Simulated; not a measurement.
# AlBH+ (quintet): one geometry, many settings

What do other methods and options give for AlBH+ (quintet) at this geometry, and how long do they take?

Computed with an electronic-structure code, Gaussian basis. Level: the settings change from run to run.

19 further runs of the same task are left out: 5 that didn't finish, 14 set aside as unsound or not needed. Runs told in other sessions of the task aren't counted.

## Step 1: What is computed

The geometry is a PBE0/def2-TZVP stationary point (not a proven minimum) of the parent state, kept for this charge and spin.

3 atoms, charge 1, spin multiplicity 5.

Atoms are counted from 1 here; the program's logs count them from 0.

Bond lengths: B1–Al2 1.941 Å, B1–H3 1.185 Å. Angles: Al2–B1–H3 180.0°.

As a file:

| atom | x (Å) | y (Å) | z (Å) |
| --- | --- | --- | --- |
| B1 | 0.0000 | 0.0000 | 0.2519 |
| Al2 | 0.0000 | 0.0000 | -1.6889 |
| H3 | 0.0000 | 0.0000 | 1.4370 |

## Step 2: CCSDT(Q)/B on UHF/6-31G

Contents of in.yaml:

```yaml
crystal:
  periodic: [false, false, false]
  atoms:
    - {symbol: B, position_ang: [0.000000, 0.000000, 0.251900]}
    - {symbol: Al, position_ang: [0.000000, 0.000000, -1.688900]}
    - {symbol: H, position_ang: [0.000000, 0.000000, 1.437000]}
basis:
  gaussian: {orbitals: 6-31G}
total_charge: 1
magnetization: {spin_polarized: true, initial_magnetization: 4}
hamiltonian: {pseudopotentials: {relativity: none}}
correlation: {method: ccsdt_q_b, electrons: valence}
accuracy: high
```

Command:

```bash
$ dft run in.yaml --threads 1 --pin off --events-out ev --progress --plain --max-ram 2393MiB
```

Standard output (excerpt; [...] marks lines left out):

```text
Functional definition: HF
  name "HF"
  cite "Fock, Z. Phys. 61, 126 (1930) doi:10.1007/BF01340294"
  parent pbe
[...]
518 factors; integrals over basis functions are off by at most 3.5e-9 eV
[...]
mean field -7255.39754303 eV, -266.6309418211 hartree, gradient 1.6e-8 eV, S^2 6.000985; 3 other end points of the search recorded, 0 dependent functions left out
determinant -7255.39754303 eV, -266.6309418211 hartree, with singles and doubles -7257.06890733 eV, -266.6923633263 hartree
determinant -7252.52081055 eV, -266.5252238525 hartree, with singles and doubles -7253.64049575 eV, -266.5663715245 hartree
6 core orbitals not correlated: weight in the atoms' cores, before any rotation towards them, 1.000 or more for the frozen orbitals, at most 0.000 for the correlated occupied ones
reference -7255.39754303 eV, -266.6309418211 hartree; 5, 1 occupied and 13, 17 virtual orbitals, 518 factors
second order -1.16095803 eV of doubles, -0.00000000 eV of singles
cycle   1  -1.45397981 eV  change   -2.9e-1 eV  update   6.6e-2
[...]
cycle  25  -1.75986031 eV  change   4.3e-10 eV  update  5.9e-10
perturbative correction -0.00237291 eV, -0.0000872028 hartree
Total energy: -7257.15977625 eV, -266.6957026974 hartree
```

Wall time 1.9 s (1 thread of Arm Neoverse V2, shared host).

From the report: ⟨S²⟩ of the determinant 6.001 (pure quintet: 6.00); correlation -1.7622 eV; T1 0.053; largest double amplitude 0.12.

## Step 3: NEVPT2(4,8)/STO-3G

Contents of in.yaml:

```yaml
crystal:
  periodic: [false, false, false]
  atoms:
    - {symbol: B, position_ang: [0.000000, 0.000000, 0.251900]}
    - {symbol: Al, position_ang: [0.000000, 0.000000, -1.688900]}
    - {symbol: H, position_ang: [0.000000, 0.000000, 1.437000]}
basis:
  gaussian: {orbitals: STO-3G}
total_charge: 1
magnetization: {spin_polarized: false, initial_magnetization: 4}
correlation: {method: sc_nevpt2, electrons: outside_noble_gas, active_space: {window: {electrons: 4, orbitals: 8}}}
output: {forces: true}
```

The command is unchanged.

Standard output (excerpt; [...] marks lines left out):

```text
Functional definition: HF
  name "HF"
  cite "Fock, Z. Phys. 61, 126 (1930) doi:10.1007/BF01340294"
  parent pbe
[...]
166 factors; integrals over basis functions are off by at most 1.5e-4 eV
[...]
mean field -7169.40234829 eV, -263.4706767041 hartree, gradient 9.7e-7 eV, S^2 6.000000; 3 other end points of the search recorded, 0 dependent functions left out
reference -7169.40234829 eV, -263.4706767041 hartree; 11, 7 occupied and 4, 8 virtual orbitals, 166 factors
state -7170.11753750 eV, -263.4969594228 hartree
state -7170.11753750 eV, -263.4969594228 hartree; corrected -7170.51332666 eV, -263.5115044062 hartree
[...]
Total energy: -7170.51332666 eV, -263.5115044062 hartree
Atom 0 at     0.000000     0.000000     0.251900 Å, force     0.000000     0.000000    -0.392023 eV/Å
Atom 1 at     0.000000     0.000000    -1.688900 Å, force    -0.000000    -0.000000     0.699184 eV/Å
Atom 2 at     0.000000     0.000000     1.437000 Å, force    -0.000000     0.000000    -0.307161 eV/Å
Dipole moment:    -0.000000     0.000000    -0.470652 e Å
```

Run time: 0.21 s. Hardware: 1 thread of Arm Neoverse V2, shared host.

From the report: 24 determinants; active occupations 1.00, 0.99, 0.96, 0.96, 0.04, 0.04, 0.01, 0.00.

## Step 4: BCCD on UHF/6-31G

Contents of in.yaml:

```yaml
crystal:
  periodic: [false, false, false]
  atoms:
    - {symbol: B, position_ang: [0.000000, 0.000000, 0.251900]}
    - {symbol: Al, position_ang: [0.000000, 0.000000, -1.688900]}
    - {symbol: H, position_ang: [0.000000, 0.000000, 1.437000]}
basis:
  gaussian: {orbitals: 6-31G}
total_charge: 1
magnetization: {spin_polarized: true, initial_magnetization: 4}
correlation: {method: bccd, electrons: valence}
scf: {lower_state_search: full}
output: {forces: true}
```

The command is unchanged.

Standard output (excerpt; [...] marks lines left out):

```text
Functional definition: HF
  name "HF"
  cite "Fock, Z. Phys. 61, 126 (1930) doi:10.1007/BF01340294"
  parent pbe
[...]
296 factors; integrals over basis functions are off by at most 2.5e-4 eV
[...]
mean field -7255.39745451 eV, -266.6309385683 hartree, gradient 3.1e-6 eV, S^2 6.000985; 6 other end points of the search recorded, 0 dependent functions left out
6 core orbitals not correlated: weight in the atoms' cores, before any rotation towards them, 1.000 or more for the frozen orbitals, at most 0.000 for the correlated occupied ones
reference -7255.39745451 eV, -266.6309385683 hartree; 5, 1 occupied and 13, 17 virtual orbitals, 296 factors
second order -1.16095451 eV of doubles, -0.00000000 eV of singles
cycle   1  -1.46449927 eV  change   -3.0e-1 eV  update   6.3e-2
[...]
cycle  14  -1.66111632 eV  change    2.0e-7 eV  update   5.2e-7
[...]
Total energy: -7257.05857083 eV, -266.6919834671 hartree
Atom 0 at     0.000000     0.000000     0.251900 Å, force    -0.000000     0.000000     0.780711 eV/Å
Atom 1 at     0.000000     0.000000    -1.688900 Å, force     0.000000    -0.000000    -2.173391 eV/Å
Atom 2 at     0.000000     0.000000     1.437000 Å, force     0.000000     0.000000     1.392680 eV/Å
Dipole moment:     0.000000    -0.000000    -0.047165 e Å
```

Run time: 0.73 s. Hardware: 1 thread of Arm Neoverse V2, shared host.

From the report: ⟨S²⟩ of the determinant 6.001 (pure quintet: 6.00); correlation -1.6611 eV; largest double amplitude 0.11.

## Step 5: NEVPT2(6,8)/6-31G

Contents of in.yaml:

```yaml
crystal:
  periodic: [false, false, false]
  atoms:
    - {symbol: B, position_ang: [0.000000, 0.000000, 0.251900]}
    - {symbol: Al, position_ang: [0.000000, 0.000000, -1.688900]}
    - {symbol: H, position_ang: [0.000000, 0.000000, 1.437000]}
basis:
  gaussian: {orbitals: 6-31G}
total_charge: 1
magnetization: {spin_polarized: false, initial_magnetization: 4}
correlation: {method: sc_nevpt2, electrons: outside_noble_gas, active_space: {window: {electrons: 6, orbitals: 8}, states: [{multiplicity: 5, weights: [0.5, 0.5, 0.5, 0.5]}, {multiplicity: 7, weights: [1]}]}}
```

Same command.

Standard output (excerpt; [...] marks lines left out):

```text
Functional definition: HF
  name "HF"
  cite "Fock, Z. Phys. 61, 126 (1930) doi:10.1007/BF01340294"
  parent pbe
[...]
487 factors; integrals over basis functions are off by at most 1.6e-7 eV
[...]
mean field -7255.38753298 eV, -266.6305739588 hartree, gradient 2.7e-6 eV, S^2 6.000000; 2 other end points of the search recorded, 0 dependent functions left out
reference -7255.38753298 eV, -266.6305739588 hartree; 11, 7 occupied and 13, 17 virtual orbitals, 487 factors
state -7256.33824504 eV, -266.6655119827 hartree
state -7253.98603031 eV, -266.5790696857 hartree
state -7253.19845359 eV, -266.5501267748 hartree
state -7253.19766811 eV, -266.5500979089 hartree
state -7256.33824504 eV, -266.6655119827 hartree; corrected -7256.90059084 eV, -266.6861778095 hartree
state -7253.98603031 eV, -266.5790696857 hartree; corrected -7254.75338128 eV, -266.6072693137 hartree
state -7253.19845359 eV, -266.5501267748 hartree; corrected -7253.52968059 eV, -266.5622991427 hartree
state -7253.19766811 eV, -266.5500979089 hartree; corrected -7253.52968111 eV, -266.5622991618 hartree
state -7248.37932524 eV, -266.3730270747 hartree
state -7248.37932524 eV, -266.3730270747 hartree; corrected -7248.62487243 eV, -266.3820507672 hartree
Total energy: -7252.66051311 eV, -266.5303578270 hartree
```

Wall time 1.7 s (1 thread of Arm Neoverse V2, shared host).

From the report: 120 determinants; active occupations (of the averaged states) 1.49, 1.15, 1.00, 0.83, 0.79, 0.54, 0.18, 0.02.

## Step 6: All runs side by side


| level | correlated | functions | energy (eV) | from FCI (meV) | time |
| --- | --- | --- | --- | --- | --- |
| CCSDT(Q)/B on UHF/6-31G | valence | 24 | -7257.1598 |  | 1.9 s |
| NEVPT2(4,8)/STO-3G | outside noble gas | 15 | -7170.5133 |  | 0.21 s |
| BCCD on UHF/6-31G | valence | 24 | -7257.0586 | 99.8 | 0.73 s |
| NEVPT2(6,8)/6-31G (mean of several states) | outside noble gas | 24 | -7252.6605 |  | 1.7 s |

## Step 7: Results

| quantity | value |
| --- | --- |
| runs | 4 |
| quickest | NEVPT2(4,8)/STO-3G, 0.21 s |
| slowest | CCSDT(Q)/B on UHF/6-31G, 1.9 s |

Total energies in different bases, with other cores or another treatment of relativity can't be set against each other. CCSDT(Q)/B on UHF/6-31G took 9 times as long as NEVPT2(4,8)/STO-3G; the jobs differ in more than the method.
